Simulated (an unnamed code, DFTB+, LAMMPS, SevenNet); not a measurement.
Ladder of methods for the elastic constant C12 of fcc Rh

Reference value: 194 GPa (measured, temperature not stated, no zero-point or thermal correction; as tabulated in Mehl and Papaconstantopoulos (1996), arXiv:mtrl-th/9602003).

```csv
level (code),value (GPa),cell (Å³/atom)
Lennard-Jones jacobson2022 (LAMMPS),431,13.70
MEAM library.meam-Rh (LAMMPS),192,13.72
Morse jacobson2022 (LAMMPS),280,13.71
GFN1-xTB as cut by DFTB+,137,14.34
SevenNet-l3i5,229,14.24
LDA (unnamed code),225,13.22
PBE (unnamed code),…,14.04
PBEsol (unnamed code),…,13.50
r²SCAN (unnamed code),199,13.72
HSE06 (unnamed code),…,13.49
```

Complete the blanks.


- PBE (unnamed code), value (GPa): 179
- PBEsol (unnamed code), value (GPa): 208
- HSE06 (unnamed code), value (GPa): 201

Differences against the reference: Lennard-Jones jacobson2022 +122 %, MEAM library.meam-Rh -1.0 %, Morse jacobson2022 +44 %, GFN1-xTB as cut by DFTB+ -29 %, SevenNet-l3i5 +18.0 %, LDA +16.0 %, PBE -7.7 %, PBEsol +7.2 %, r²SCAN +2.6 %, HSE06 +3.6 %.

The reference's temperature isn't stated, so close values are not ranked against it. Off by more than 25 %, or 35 % on the side where a correction would as a rule narrow the miss (bounds picked here): Lennard-Jones jacobson2022 (+122 %), Morse jacobson2022 (+44 %), GFN1-xTB as cut by DFTB+ (-29 %).

The reference isn't brought to a static lattice, while the calculations are for one, so the differences are not the levels' errors alone. The crystal itself was run without spin with LDA, PBE, PBEsol, r²SCAN, HSE06; a magnetic state was not tried in these runs. GFN1-xTB as cut by DFTB+: the method was fitted mainly to molecules. GFN1-xTB as cut by DFTB+: codes differ in how they cut the long-range tail of xTB's charge interaction in a crystal, so the value belongs to this code. HSE06: hybrids on metals are sensitive to the k mesh. HSE06: the run warned that the count of filled bands differs between k points. Each level is taken at its own relaxed cell. Cutoffs and k meshes differ between the levels. The unnamed code's density-functional and Hartree–Fock values are scalar-relativistic unless marked +SOC, with PAW data made under PBE.

Empirical potentials (Lennard-Jones jacobson2022, MEAM library.meam-Rh, Morse jacobson2022) are fitted to chosen data: where that held the value shown, agreement is built in, and what lay outside the fit can be far off. Machine-learned potentials (SevenNet-l3i5) are trained on DFT data: a solid inside that data is no test of them.

Differences are worked out from the printed values.
